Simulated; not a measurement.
System: rock-salt CdO. Method: r²SCANh (plane waves, PAW).

Numerical settings: plane-wave cutoff 520 eV, 10×10×10 k mesh, Fermi–Dirac smearing 0.01 eV, scalar-relativistic PAW data made under PBE.

Properties against volume:

```
V (Å³/atom)  P (GPa)  direct gap at Γ (eV)  smallest gap on the k mesh (eV)
-----------  -------  --------------------  -------------------------------
12.265          8.92                 2.581                            0.960
12.588          4.16                 2.395                            0.893
12.962         -0.57                 2.194                            0.819
13.234         -3.55                 2.058                            0.766
13.556         -6.66                 1.904                            0.705
```

The fundamental gap (0.83 eV at the equilibrium volume, on the SCF mesh) lies elsewhere than Γ–Γ.

Measured, for comparison: band gap 0.84 eV (100 K, zero-point motion not removed, lower of two indirect gaps; as tabulated in Menéndez-Proupin et al. (2004), arXiv:cond-mat/0405700).

Spin–orbit coupling is not included.

The program is an electronic-structure code.
